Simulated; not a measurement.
# AlLi+ (quartet): one geometry, many settings

Aim: run AlLi+ (quartet) at one geometry under a spread of methods and options, and see what each costs and gives.

The runs use an electronic-structure code, Gaussian basis; the settings change from run to run.

33 further runs of the same task are left out: 9 for a known fault of the program, 8 that didn't finish, 16 set aside as unsound or not needed. Runs told in other sessions of the task aren't counted.

### Step 1. The geometry

The geometry is a PBE0/def2-TZVP stationary point (not a proven minimum) of the parent state, kept for this charge and spin.

2 atoms, charge 1, spin multiplicity 4.

Atoms are counted from 1 here; the program's logs count them from 0.


### Step 2. HF (ROHF)/6-31G

in.yaml

```yaml
crystal:
  periodic: [false, false, false]
  atoms:
    - {symbol: Al, position_ang: [0.000000, 0.000000, 0.000000]}
    - {symbol: Li, position_ang: [0.000000, 0.000000, 2.635300]}
basis:
  gaussian: {orbitals: 6-31G}
total_charge: 1
magnetization: {spin_polarized: false, initial_magnetization: 3}
hamiltonian: {xc: hf}
output: {orbitals: {seedname: orbitals}}
```

Run with:

```
$ dft run in.yaml --threads 1 --pin off --events-out ev --progress --plain --max-ram 2393MiB
```

The program printed:

```text
Functional definition: HF
  name "HF"
  cite "Fock, Z. Phys. 61, 126 (1930) doi:10.1007/BF01340294"
  parent pbe
  exchange = exact_x
  correlation = 0
264 factors; integrals over basis functions are off by at most 8.4e-5 eV
mean field evaluation 1: about -6775.6053 eV, gradient 4.2e0 eV
mean field evaluation 2: about -6775.6193 eV, gradient 4.2e0 eV
mean field evaluation 4: about -6776.1177 eV, gradient 1.8e-1 eV
mean field evaluation 8: about -6776.1197 eV, gradient 6.9e-6 eV
mean field evaluation 16: about -6776.0988 eV, gradient 7.6e-1 eV
mean field evaluation 32: about -6775.2179 eV, gradient 1.0e-3 eV
mean field -6776.11967764 eV, -249.0178051344 hartree, gradient 1.7e-5 eV, S^2 3.750000; 6 other end points of the search recorded, 0 dependent functions left out
reference -6776.11967764 eV, -249.0178051344 hartree; 9, 6 occupied and 13, 16 virtual orbitals, 264 factors
Total energy: -6776.11967764 eV, -249.0178051344 hartree
```

It took 0.18 s on 1 thread of Intel Xeon at 2.80GHz, shared host.

### Step 3. CCSD(T) on ROHF/cc-pVTZ

in.yaml

```yaml
crystal:
  periodic: [false, false, false]
  atoms:
    - {symbol: Al, position_ang: [0.000000, 0.000000, 0.000000]}
    - {symbol: Li, position_ang: [0.000000, 0.000000, 2.635300]}
basis:
  gaussian: {orbitals: cc-pVTZ}
total_charge: 1
magnetization: {spin_polarized: false, initial_magnetization: 3}
correlation: {method: ccsd_t, electrons: outside_noble_gas}
```

The command is unchanged.

The program printed (excerpt; [...] marks lines left out):

```text
Functional definition: HF
  name "HF"
  cite "Fock, Z. Phys. 61, 126 (1930) doi:10.1007/BF01340294"
  parent pbe
[...]
387 factors; integrals over basis functions are off by at most 1.3e-3 eV
[...]
mean field -6777.03723438 eV, -249.0515247225 hartree, gradient 2.1e-6 eV, S^2 3.750000; 6 other end points of the search recorded, 0 dependent functions left out
[...]
determinant -6777.03723438 eV, -249.0515247225 hartree, with singles and doubles -6777.41657994 eV, -249.0654654149 hartree
determinant -6776.03645198 eV, -249.0147466479 hartree, with singles and doubles -6776.45066037 eV, -249.0299685253 hartree
6 core orbitals not correlated: weight in the atoms' cores, before any rotation towards them, 1.000 or more for the frozen orbitals, at most 0.000 for the correlated occupied ones
reference -6777.03723438 eV, -249.0515247225 hartree; 3, 0 occupied and 55, 58 virtual orbitals, 387 factors
second order -0.24363525 eV of doubles, -0.00000001 eV of singles
cycle   1  -0.37973746 eV  change   -2.7e-2 eV  update   8.9e-3
[...]
cycle   7  -0.38274886 eV  change    1.5e-6 eV  update   2.3e-6
perturbative correction -0.00339626 eV, -0.0001248103 hartree
Total energy: -6777.42337950 eV, -249.0657152940 hartree
```

Run time: 1.6 s. Hardware: 1 thread of Intel Xeon at 2.80GHz, shared host.

From the report: correlation -0.3861 eV; T1 0.004; largest double amplitude 0.04.

### Step 4. BCCD on UHF/x2c-TZVPPall

in.yaml

```yaml
crystal:
  periodic: [false, false, false]
  atoms:
    - {symbol: Al, position_ang: [0.000000, 0.000000, 0.000000]}
    - {symbol: Li, position_ang: [0.000000, 0.000000, 2.635300]}
basis:
  gaussian: {orbitals: x2c-TZVPPall}
total_charge: 1
magnetization: {spin_polarized: true, initial_magnetization: 3}
correlation: {method: bccd, electrons: valence}
output: {forces: true}
```

Launched as before.

The program printed (excerpt; [...] marks lines left out):

```text
Functional definition: HF
  name "HF"
  cite "Fock, Z. Phys. 61, 126 (1930) doi:10.1007/BF01340294"
  parent pbe
[...]
396 factors; integrals over basis functions are off by at most 7.6e-4 eV
[...]
mean field -6788.70252048 eV, -249.4802160799 hartree, gradient 3.9e-6 eV, S^2 3.750052; 7 other end points of the search recorded, 0 dependent functions left out
determinant -6788.70252048 eV, -249.4802160799 hartree, with singles and doubles -6790.03340408 eV, -249.5291251499 hartree
determinant -6787.71573607 eV, -249.4439524216 hartree, with singles and doubles -6789.07158638 eV, -249.4937790014 hartree
5 core orbitals not correlated: weight in the atoms' cores, before any rotation towards them, 1.000 or more for the frozen orbitals, at most 0.000 for the correlated occupied ones
reference -6788.70252048 eV, -249.4802160799 hartree; 4, 1 occupied and 52, 55 virtual orbitals, 396 factors
second order -1.07369354 eV of doubles, -0.00000000 eV of singles
cycle   1  -1.32663892 eV  change   -7.2e-2 eV  update   9.4e-3
[...]
cycle  10  -1.33047693 eV  change   -1.3e-7 eV  update   2.1e-7
[...]
Total energy: -6790.03299742 eV, -249.5291102054 hartree
Relativity: scalar
Atom 0 at     0.000000     0.000000     0.000000 Å, force     0.000000     0.000000    -0.814619 eV/Å
Atom 1 at     0.000000     0.000000     2.635300 Å, force    -0.000000    -0.000000     0.814619 eV/Å
Dipole moment:     0.000000     0.000000     1.407907 e Å
```

Wall time 4 s (1 thread of Intel Xeon at 2.80GHz, shared host); peak memory 0.27 GiB.

From the report: ⟨S²⟩ of the determinant 3.750 (pure quartet: 3.75); correlation -1.3305 eV; largest double amplitude 0.04.

### Step 5. CCSDT(Q) on UHF/cc-pVTZ

in.yaml

```yaml
crystal:
  periodic: [false, false, false]
  atoms:
    - {symbol: Al, position_ang: [0.000000, 0.000000, 0.000000]}
    - {symbol: Li, position_ang: [0.000000, 0.000000, 2.635300]}
basis:
  gaussian: {orbitals: cc-pVTZ}
total_charge: 1
magnetization: {spin_polarized: true, initial_magnetization: 3}
correlation: {method: ccsdt_q, electrons: outside_noble_gas}
output: {forces: true}
```

Launched as before.

The program printed (excerpt; [...] marks lines left out):

```text
Functional definition: HF
  name "HF"
  cite "Fock, Z. Phys. 61, 126 (1930) doi:10.1007/BF01340294"
  parent pbe
[...]
696 factors; integrals over basis functions are off by at most 1.8e-7 eV
[...]
mean field -6777.04016167 eV, -249.0516322987 hartree, gradient 2.5e-6 eV, S^2 3.750052; 6 other end points of the search recorded, 0 dependent functions left out
determinant -6777.04016167 eV, -249.0516322987 hartree, with singles and doubles -6777.41943700 eV, -249.0655704099 hartree
determinant -6776.03935615 eV, -249.0148533741 hartree, with singles and doubles -6776.45347360 eV, -249.0300719095 hartree
6 core orbitals not correlated: weight in the atoms' cores, before any rotation towards them, 1.000 or more for the frozen orbitals, at most 0.000 for the correlated occupied ones
reference -6777.04016167 eV, -249.0516322987 hartree; 3, 0 occupied and 55, 58 virtual orbitals, 696 factors
second order -0.24359288 eV of doubles, -0.00000000 eV of singles
cycle   1  -0.32763066 eV  change   -8.4e-2 eV  update   3.3e-2
[...]
cycle  11  -0.38780538 eV  change   -1.4e-8 eV  update   1.1e-7
perturbative correction 0.00000000 eV, 0.0000000000 hartree
[...]
Total energy: -6777.42796705 eV, -249.0658838835 hartree
Atom 0 at     0.000000     0.000000     0.000000 Å, force    -0.000000    -0.000000    -0.832636 eV/Å
Atom 1 at     0.000000     0.000000     2.635300 Å, force    -0.000000     0.000000     0.832636 eV/Å
Dipole moment:     0.000000    -0.000000     1.399860 e Å
```

Wall time 34 s (1 thread of Intel Xeon at 2.80GHz, shared host); peak memory 0.72 GiB.

From the report: ⟨S²⟩ of the determinant 3.750 (pure quartet: 3.75); correlation -0.3878 eV; T1 0.004; largest double amplitude 0.04.

### Step 6. All runs side by side

| level | correlated | functions | energy (eV) | time |
| --- | --- | --- | --- | --- |
| HF (ROHF)/6-31G |  | 22 | -6776.1197 | 0.18 s |
| CCSD(T) on ROHF/cc-pVTZ | outside noble gas | 64 | -6777.4234 | 1.6 s |
| BCCD on UHF/x2c-TZVPPall | valence | 61 | -6790.0330 | 4 s |
| CCSDT(Q) on UHF/cc-pVTZ | outside noble gas | 64 | -6777.4280 | 34 s |

### Step 7. Outcome

| quantity | value |
| --- | --- |
| runs | 4 |
| quickest | HF (ROHF)/6-31G, 0.18 s |
| slowest | CCSDT(Q) on UHF/cc-pVTZ, 34 s |

What this shows: Total energies in different bases, with other cores or another treatment of relativity can't be set against each other. CCSDT(Q) on UHF/cc-pVTZ took 186 times as long as HF (ROHF)/6-31G; the jobs differ in more than the method.
